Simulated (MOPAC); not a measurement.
Input for MOPAC: AM1 on SO, 2S+1 = 3, a point of a bond scan (R = 1.490 Å).

```
AM1 1SCF PRECISE CHARGE=0 UHF MS=1 THREADS=1
OS

S     -0.00000000 1    -0.00000000 1    -0.49664829 1
O      0.00000000 1     0.00000000 1     0.99329659 1
```

It printed:

```
*******************************************************************************
 **                                                                           **
 **                              MOPAC v23.2.5                                **
 **                                                                           **
 *******************************************************************************
 ** MOPAC's Digital Object Identifier: https://doi.org/10.5281/zenodo.6511958 **
 **                                                                           **
 ** Please cite the open-source release paper for use of this MOPAC version:  **
 ** J. E. Moussa and J. J. P. Stewart (2026)                                  **
 ** MOPAC: An open-source semiempirical molecular orbital program             **
 ** J. Open Source Softw., 11(119), 8025, https://doi.org/10.21105/joss.08025 **
 *******************************************************************************

                              AM1 CALCULATION RESULTS

 *******************************************************************************
 *  AM1        - The AM1 Hamiltonian to be used
 *  UHF        - UNRESTRICTED HARTREE-FOCK CALCULATION
 *
 *
 *
 *                 CHARGE ON SYSTEM = 0
 *
 *
 *
 *  MS=        - IN MECI, MAGNETIC COMPONENT OF SPIN =  1.0
 *  PRECISE    - TIGHTER CRITERIA TO BE USED
 *  1SCF       - DO 1 SCF AND THEN STOP
 *  THREADS=1  - MULTI-THREADING NOT USED
 *  T=         - A TIME OF 172800.0 SECONDS REQUESTED
 *  DUMP=N     - RESTART FILE WRITTEN EVERY 7200.0 SECONDS REQUESTED
 *******************************************************************************
AM1 1SCF PRECISE CHARGE=0 UHF MS=1 THREADS=1
 OS

   ATOM   CHEMICAL          X               Y               Z
  NUMBER   SYMBOL      (ANGSTROMS)     (ANGSTROMS)     (ANGSTROMS)

     1       S         -0.00000000  *  -0.00000000  *  -0.49664829  *
     2       O          0.00000000  *   0.00000000  *   0.99329659  *



          CARTESIAN COORDINATES

    NO.       ATOM           X           Y           Z

     1         S         -0.0000     -0.0000     -0.4966
     2         O          0.0000      0.0000      0.9933

  O: (AM1): M.J.S. DEWAR ET AL, J. AM. CHEM. SOC. 107 3902-3909 (1985)
  S: (AM1): M.J.S. DEWAR, Y-C YUAN, INORGANIC CHEMISTRY, 29, 3881:3890,  (1990)

           Empirical Formula: O S  =     2 atoms



      MOLECULAR POINT GROUP   :   C*v


          UHF CALCULATION, NO. OF ALPHA ELECTRONS =    7
                           NO. OF BETA  ELECTRONS =    5

 -------------------------------------------------------------------------------
 AM1 1SCF PRECISE CHARGE=0 UHF MS=1 THREADS=1
 OS



     1SCF WAS SPECIFIED, SO BFGS WAS NOT USED
     SCF FIELD WAS ACHIEVED


                              AM1 CALCULATION
                                                       MOPAC v23.2.5 Linux




          FINAL HEAT OF FORMATION =        -12.12372 KCAL/MOL =     -50.72566 KJ/MOL


          COSMO AREA              =         67.53 SQUARE ANGSTROMS
          COSMO VOLUME            =         50.41 CUBIC ANGSTROMS

          IONIZATION POTENTIAL    =         10.452238 EV
          ALPHA SOMO LUMO (EV)    =        -10.452  1.016
          BETA  SOMO LUMO (EV)    =        -12.192 -0.510
          NO. OF ALPHA ELECTRONS  =          7
          NO. OF BETA  ELECTRONS  =          5
          MOLECULAR WEIGHT        =         48.0594         POINT GROUP:  C*v

          MOLECULAR DIMENSIONS (Angstroms)

            Atom       Atom       Distance
            O     2    S     1     1.48994
            O     2    S     1     0.00000
            S     1    O     2     0.00000


          SCF CALCULATIONS        =          1





   ATOM   CHEMICAL          X               Y               Z
  NUMBER   SYMBOL      (ANGSTROMS)     (ANGSTROMS)     (ANGSTROMS)

     1       S         -0.00000000  *  -0.00000000  *  -0.49664829  *
     2       O          0.00000000  *   0.00000000  *   0.99329659  *

                             CARTESIAN COORDINATES

   1    S       -0.000000000    -0.000000000    -0.496648290
   2    O        0.000000000     0.000000000     0.993296590


           Empirical Formula: O S  =     2 atoms



      MOLECULAR POINT GROUP   :   C*v


          ALPHA EIGENVALUES
 -37.24911 -19.99929 -16.20819 -16.20819 -14.21081 -10.45224 -10.45224   1.01599


           BETA EIGENVALUES
 -35.31362 -17.89368 -13.49493 -13.49493 -12.19168  -0.51040  -0.51040   2.61309


              NET ATOMIC CHARGES AND DIPOLE CONTRIBUTIONS

  ATOM NO.   TYPE          CHARGE      No. of ELECS.   s-Pop       p-Pop
    1          S           0.441450        5.5585     1.86244     3.69611
    2          O          -0.441450        6.4415     1.93764     4.50381
 DIPOLE           X         Y         Z       TOTAL
 POINT-CHG.     0.000     0.000    -3.159     3.159
 HYBRID        -0.000     0.000     1.096     1.096
 SUM           -0.000     0.000    -2.063     2.063


          ATOMIC ORBITAL ELECTRON POPULATIONS

     Atom    s        px        py        pz
    1  S   1.86244   1.33236   1.33236   1.03139
    2  O   1.93764   1.66764   1.66764   1.16853


                    (SZ)    =    1.000000
                    (S**2)  =    2.010830


          ATOMIC ORBITAL SPIN POPULATIONS

    Atom   Total    s     px     py     pz
         Atomic
    1  S  1.4079  0.030  0.668  0.668  0.043
    2  O  0.5921  0.015  0.332  0.332 -0.088

 **********************
 *                    *
 * JOB ENDED NORMALLY *
 *                    *
 **********************




 == MOPAC DONE ==
```

The run finished.

Cost: roughly 0.010 core-seconds.
